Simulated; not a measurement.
### Question
Nb (bcc (W type), Im-3m) is relaxed with plane-wave PAW PBE. What lattice parameters of the conventional cell result?

### Answer
a = 3.309 Å.

Measured, for comparison: a (Å) 3.294 [static lattice; 0 K; as given in Daniel Mejia-Rodriguez, S. B. Trickey, Physical review. B. (2018), arXiv:1807.09216] against 3.309. The calculation is for a static lattice.

The PBE relaxation kept the symmetry of its start. The run is not spin-polarised.

Potentials: the later of the program's two PAW sets.
